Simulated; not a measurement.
According to PBEsol (plane waves, PAW), La₂O₃ in the La2O3 or Ni2Al3 type structure (P-3m1) relaxes to a = 3.906 Å, c = 6.041 Å. O on 2d has 4 nearest neighbours from 2.35 Å (tetrahedral); O on 1a has 6 nearest neighbours from 2.70 Å (octahedral). Against the elements it lies at -3.42 eV/atom, with no fitted shifts.

The Kohn–Sham gap is 3.77 eV (indirect). The valence maximum lies on the H–A line, 24 % of the way from H and the conduction minimum at K (2 equivalent valleys). The screened hybrid HSE06 puts the gap at 5.30 eV. Gap from PBEsol with spin–orbit coupling: 3.76 eV. Electrons at the band edge weigh 1.3 mₑ (isotropic).

The bulk modulus is 117 GPa. The relaxed-ion elastic constants in GPa are C11 = 216, C12 = 131, C13 = 86.4, C14 = 29.6, C33 = 133, C44 = 64.2. The elastic constants imply a Debye temperature near 337 K. Perturbation theory gives ε∞ = 4.91 (xx = yy), 4.84 (zz). Born charges are La +4.10, O -2.76 to -2.68 e.

Measured, for comparison: gap (eV) 5.50 [optical gap; temperature not stated; phase assumed; as given in arXiv:1208.0503] against 3.77 (3.76 with spin–orbit coupling); HSE06 5.30; a (Å) 3.934 [room temperature; 300 K; as given in Juan A. Santana, Jaron T. Krogel, Paul R. C. Kent et al., The Journal of Chemical Physics (2016), arXiv:1608.06321] against 3.906; c (Å) 6.130 [temperature not stated; as given in arXiv:1107.4261] against 6.041. The calculation is for a static lattice.

The PBEsol relaxation kept the symmetry of its start. The references are the lowest solids computed at this level, not always the standard phases (solids in place of the gases). Spin–orbit coupling is left out wherever it is not named.

Potentials: the earlier of the program's two PAW sets. The files were generated under PBE; for other functionals the program regenerates the frozen cores, and for LDA and PBEsol the local potential too.
